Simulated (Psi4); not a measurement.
**DSD-PBEP86/def2-TZVPP (density fitting for correlation) run of CH3Cl (chloromethane)**

What is the vertical ionisation energy of CH3Cl (chloromethane) at DSD-PBEP86/def2-TZVPP (density fitting for correlation)? 

The results are computed with Psi4 1.11.

3 further runs of the same task are left out: 3 set aside as unsound or not needed.

**Measured values to compare with.**

From NIST CCCBDB, for the gas: vertical ionisation energy 11.29 eV.

The results are compared with them further down.

**1. Starting point**

CH3Cl: 5 atoms, total charge 0, spin state singlet. SMILES: `CCl`. The coordinates come from a PBE0-D4/def2-TZVP relaxation.

Bond lengths: C1–Cl2 1.773 Å, C1–H3 1.087 Å, C1–H4 1.088 Å, C1–H5 1.088 Å. Angles: Cl2–C1–H3 108.7°, Cl2–C1–H4 108.7°, Cl2–C1–H5 108.6°, H3–C1–H4 110.3°, H3–C1–H5 110.3°, H4–C1–H5 110.3°.

**2. A single-point energy at DSD-PBEP86/def2-TZVPP (density fitting for correlation)**

The input, input.json:

```json
{
  "schema_name": "qcschema_input",
  "schema_version": 1,
  "molecule": {
    "schema_name": "qcschema_molecule",
    "schema_version": 2,
    "symbols": ["C", "Cl", "H", "H", "H"],
    "geometry": [-0.22846789, 0.01889726, 0.09694295, 2.77676357, -0.54953236, -1.27084082, -0.538194, -1.35191007, 1.59625166, -1.66295899, -0.18349241, -1.36079178, -0.25284536, 1.92695373, 0.86001436],
    "molecular_charge": 0,
    "molecular_multiplicity": 1,
    "fix_symmetry": "c1",
    "fix_com": true,
    "fix_orientation": true
  },
  "driver": "energy",
  "model": {
    "method": "dsd-pbep86",
    "basis": "def2-TZVPP"
  },
  "keywords": {
    "puream": true,
    "e_convergence": 1e-09,
    "d_convergence": 1e-08,
    "scf_type": "pk",
    "dft_radial_points": 99,
    "dft_spherical_points": 590,
    "num_frozen_docc": 6
  }
}
```

The run is started by

```sh
$ psi4 --qcschema input.json -n 1 --memory 1600MB
```

stdout:

```text
[...]
  Running in c1 symmetry.
[...]
  Nuclear repulsion =   51.538287124093046
[...]
  Multiplicity = 1
[...]
  Nalpha       = 13
  Nbeta        = 13
[...]
    Number of basis functions: 115
[...]
   @RKS iter   1:  -499.50257228285034   -3.31688e-01   2.75082e-03 DIIS/ADIIS
[...]
   @RKS iter  10:  -499.54795070873325   -3.35376e-12   3.33045e-09 DIIS
[...]
    Orbital Energies [Eh]
    ---------------------
    Doubly Occupied:
       1A   -103.665218     2A    -10.914514     3A    -10.169663
       4A     -7.735307     5A     -7.731100     6A     -7.731100
       7A     -1.039029     8A     -0.835968     9A     -0.563717
      10A     -0.563689    11A     -0.506568    12A     -0.391352
      13A     -0.391346
[...]
  @RKS Final Energy:  -499.54795070873325
   => Energetics <=
    Nuclear Repulsion Energy =             51.5382871240930456
    One-Electron Energy =                -790.6859745103511159
    Two-Electron Energy =                 249.4736108855699683
    DFT Exchange-Correlation Energy =      -9.8738742080451001
    Empirical Dispersion Energy =           0.0000000000000000
    VV10 Nonlocal Energy =                  0.0000000000000000
    Total Energy =                       -499.5479507087331967
[...]
 Multipole Moments:
 ------------------------------------------------------------------------------------
     Multipole            Electronic (a.u.)      Nuclear  (a.u.)        Total (a.u.)
 ------------------------------------------------------------------------------------
 L = 1.  Multiply by 2.5417464519 to convert [e a0] to [Debye]
 Dipole X            :        -44.0939049           43.3801750           -0.7137299
 Dipole Y            :          8.9721295           -8.8371153            0.1350141
 Dipole Z            :         20.2519994          -19.9271620            0.3248374
 Magnitude           :                                                    0.7957126
[...]
```

The result, in JSON:

```text
{
 "driver": "energy",
 "model": {
  "method": "dsd-pbep86",
  "basis": "def2-TZVPP"
 },
 "success": true,
 "return_result": -499.74558483077124,
 "properties": {
  "calcinfo_nbasis": 115,
  "calcinfo_nmo": 115,
  "calcinfo_nalpha": 13,
  "calcinfo_nbeta": 13,
  "calcinfo_natom": 5,
  "nuclear_repulsion_energy": 51.538287124093046,
  "return_energy": -499.74558483077124,
  "scf_one_electron_energy": -790.6859745103511,
  "scf_two_electron_energy": 249.47361088556997,
  "scf_xc_energy": -9.8738742080451,
  "scf_dipole_moment": [-0.7137299367213856, 0.1350141429535494, 0.32483742231442037],
  "scf_total_energy": -499.54795070873325,
  "scf_iterations": 10
 }
}
```

Run time: 17 s. Hardware: 1 thread of Intel Xeon 6975P-C (Granite Rapids), shared host; peak memory 0.68 GiB.

**3. The doublet cation, same level**

The input, calc.py:

```python
import psi4

psi4.set_memory(1600000000)
psi4.set_num_threads(1)
psi4.core.set_output_file('ch3cl.out', False)

geom = psi4.geometry("""
1 2
C
Cl 1 1.77297
H 1 1.087452 2 108.65498
H 1 1.087548 3 110.28018 2 118.98597
H 1 1.087527 3 110.28189 4 122.03188
symmetry c1
no_reorient
no_com
""")

psi4.set_options({
    'basis': 'def2-TZVPP',
    'reference': 'uks',
    'puream': True,
    'e_convergence': 1e-09,
    'd_convergence': 1e-08,
    'scf_type': 'pk',
    'dft_radial_points': 99,
    'dft_spherical_points': 590,
    'num_frozen_docc': 6,
    'maxiter': 100,
})

e = psi4.energy("dsd-pbep86", molecule=geom)
print(f'total energy {e:.8f} hartree = {e * 27.211386:.5f} eV')
```

The run is started by

```sh
$ python calc.py
```

ch3cl.out:

```text
[...]
  Running in c1 symmetry.
[...]
  Nuclear repulsion =   51.538279347123733
[...]
  Multiplicity = 2
[...]
  Nalpha       = 13
  Nbeta        = 12
[...]
    Number of basis functions: 115
[...]
   @UKS iter   1:  -499.08376673374573    8.71196e-02   2.89934e-03 DIIS/ADIIS
[...]
   @UKS iter  13:  -499.15164962284894   -6.59384e-12   7.52481e-09 DIIS
[...]
   @S^2 Observed:                7.589407552E-01
[...]
    Orbital Energies [Eh]
    ---------------------
    Alpha Occupied:
       1A   -104.075851     2A    -11.178286     3A    -10.573873
       4A     -8.154681     5A     -8.134308     6A     -8.130280
       7A     -1.410189     8A     -1.126406     9A     -0.876637
      10A     -0.839308    11A     -0.827381    12A     -0.762870
      13A     -0.721486
    Alpha Virtual:
      14A     -0.154011    15A     -0.080983    16A     -0.032742
      17A     -0.027122    18A      0.019353    19A      0.054558
      20A      0.062418    21A      0.119837    22A      0.145043
      23A      0.167671    24A      0.183909    25A      0.199488
[...]
  @UKS Final Energy:  -499.15164962284894
   => Energetics <=
    Nuclear Repulsion Energy =             51.5382793471237335
    One-Electron Energy =                -781.8659350402459722
    Two-Electron Energy =                 240.9489730348216767
    DFT Exchange-Correlation Energy =      -9.7729669645484112
    Empirical Dispersion Energy =           0.0000000000000000
    VV10 Nonlocal Energy =                  0.0000000000000000
    Total Energy =                       -499.1516496228489359
[...]
 Multipole Moments:
 ------------------------------------------------------------------------------------
     Multipole            Electronic (a.u.)      Nuclear  (a.u.)        Total (a.u.)
 ------------------------------------------------------------------------------------
 L = 1.  Multiply by 2.5417464519 to convert [e a0] to [Debye]
 Dipole X            :          0.0023612            0.0000053            0.0023665
 Dipole Y            :         -0.0271350           -0.0002127           -0.0273477
 Dipole Z            :          4.1802672           -4.9138213           -0.7335541
 Magnitude           :                                                    0.7340675
[...]
```

The script printed:

```text
total energy -499.32873715 hartree = -13587.42701 eV
```

Wall time 30 s (1 thread of Intel Xeon 6975P-C (Granite Rapids), shared host); peak memory 0.67 GiB.

**4. Outcome**

Level: DSD-PBEP86/def2-TZVPP (density fitting for correlation), 6 core orbitals frozen.

| quantity | value |
| --- | --- |
| singlet CH3Cl: total energy | -499.74558 Eh |
| singlet CH3Cl: HOMO energy (SCF part's orbitals) | -10.65 eV |
| singlet CH3Cl: LUMO energy (SCF part's orbitals) | 2.82 eV |
| singlet CH3Cl: HOMO–LUMO gap (SCF part's orbitals) | 13.47 eV |
| doublet cation: total energy | -499.32874 Eh |
| doublet cation: HOMO energy (SCF part's orbitals) (highest over α and β) | -19.22 eV |
| doublet cation: LUMO energy (SCF part's orbitals) (lowest over α and β) | -10.92 eV |
| doublet cation: ⟨S²⟩ | 0.759 |
| vertical ionisation energy (to the doublet cation) | 11.343 eV |

The vertical ionisation energy comes to 11.34 eV (262 kcal/mol). −ε(HOMO) before ionisation, 10.65 eV, is 0.69 eV below this ionisation energy. The measured vertical value is 11.29 eV (NIST CCCBDB): this level is 0.05 eV (0.5 %) too high.
